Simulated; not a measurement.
**AlH+ (quartet): trial inputs and their diagnosis**

3 inputs are run for AlH+ (quartet) as typed; the log has to tell whether the result can be used and what must change.

Computed with an electronic-structure code, Gaussian basis. Level: the settings change from run to run.

15 further runs of the same task are left out: 4 for a known fault of the program, 4 that didn't finish, 7 set aside as unsound or not needed.

## Step 1: The system

The geometry is a PBE0/def2-TZVP stationary point (not a proven minimum) of the parent state, kept for this charge and spin.

2 atoms, charge 1, spin multiplicity 4.

Atoms are counted from 1 here; the program's logs count them from 0.

Bond lengths: Al1–H2 1.605 Å.

## Step 2: Try 1

in.yaml reads:

```yaml
crystal:
  periodic: [false, false, false]
  atoms:
    - {symbol: Al, position_ang: [0.000000, 0.000000, 0.000000]}
    - {symbol: H, position_ang: [0.000000, 0.000000, 1.604550]}
basis:
  gaussian: {orbitals: cc-pVDZ}
total_charge: 1
correlation: {method: sc_nevpt2, electrons: outside_noble_gas, active_space: {window: {electrons: 5, orbitals: 5}}}
magnetization: {spin_polarized: true, initial_magnetization: 3}
```

Started as:

```
$ dft run in.yaml --threads 1 --pin off --events-out ev --progress --plain --max-ram 2393MiB
```

What it wrote:

```text
Error: invalid value for `correlation.active_space`: it starts from restricted Hartree–Fock orbitals; set hamiltonian.xc: hf without magnetization.spin_polarized
```

It took 0.03 s on 1 thread of Intel Xeon at 2.50GHz, shared host.

Diagnosis: The run was refused. An active space is asked on unrestricted orbitals. Cure: drop spin_polarized: true.

## Step 3: Try 2

in.yaml reads:

```yaml
crystal:
  periodic: [false, false, false]
  atoms:
    - {symbol: Al, position_ang: [0.000000, 0.000000, 0.000000]}
    - {symbol: H, position_ang: [0.000000, 0.000000, 1.604550]}
basis:
  gaussian: {orbitals: def2-TZVP}
total_charge: 1
magnetization: {spin_polarized: false, initial_magnetization: 3}
hamiltonian: {xc: r2scan}
correlation: {method: fic_mrcisd_q, electrons: valence, active_space: {window: {electrons: 5, orbitals: 5}}}
scf: {lower_state_search: off}
```

Same command.

What it wrote:

```text
Error: invalid value for `correlation.active_space`: it starts from restricted Hartree–Fock orbitals; set hamiltonian.xc: hf without magnetization.spin_polarized
```

Run time: 0.03 s. Hardware: 1 thread of Intel Xeon at 2.50GHz, shared host.

Diagnosis: The run was refused. An active space is asked on a functional's orbitals. Cure: start from Hartree-Fock.

## Step 4: Try 3

in.yaml reads:

```yaml
crystal:
  periodic: [false, false, false]
  atoms:
    - {symbol: Al, position_ang: [0.000000, 0.000000, 0.000000]}
    - {symbol: H, position_ang: [0.000000, 0.000000, 1.604550]}
basis:
  gaussian: {orbitals: cc-pVTZ-DK}
total_charge: 1
magnetization: {spin_polarized: false, initial_magnetization: 3}
correlation: {method: fic_mrcisd_q, electrons: all, active_space: {window: {electrons: 5, orbitals: 5}, states: [{multiplicity: 4, irrep: 12, weights: [1]}]}}
```

Launched as before.

What it wrote:

```text
Functional definition: HF
  name "HF"
  cite "Fock, Z. Phys. 61, 126 (1930) doi:10.1007/BF01340294"
  parent pbe
  exchange = exact_x
  correlation = 0
518 factors; integrals over basis functions are off by at most 1.5e-7 eV
mean field evaluation 1: about -6596.4935 eV, gradient 6.8e0 eV
mean field evaluation 2: about -6596.5037 eV, gradient 6.8e0 eV
mean field evaluation 4: about -6597.2327 eV, gradient 4.5e-1 eV
mean field evaluation 8: about -6597.2354 eV, gradient 1.8e-4 eV
mean field evaluation 16: about -6597.2345 eV, gradient 3.0e-1 eV
mean field -6597.23541061 eV, -242.4439295730 hartree, gradient 2.7e-6 eV, S^2 3.750000; 2 other end points of the search recorded, 0 dependent functions left out
reference -6597.23541061 eV, -242.4439295730 hartree; 8, 5 occupied and 40, 43 virtual orbitals, 518 factors
Error: the irrep 12 is not accepted for these orbitals, which take A1, B1, B2, A2, or 1 to 4
```

It took 0.85 s on 1 thread of Intel Xeon at 2.50GHz, shared host.

**Diagnosis.** The run stopped with an error. The symmetry label isn't in the molecule's group. To mend it, name an irrep that the log lists.

## Step 5: How the runs ended

```tsv
try	level	ended	cause	time
1	NEVPT2(5,5)/cc-pVDZ	refused	an active space is asked on unrestricted orbitals	0.03 s
2	MRCISD+Q(5,5)/def2-TZVP	refused	an active space is asked on a functional's orbitals	0.03 s
3	MRCISD+Q(5,5)/cc-pVTZ-DK	stopped by an error	the symmetry label isn't in the molecule's group	0.85 s
```

2 refused, 1 stopped by an error.
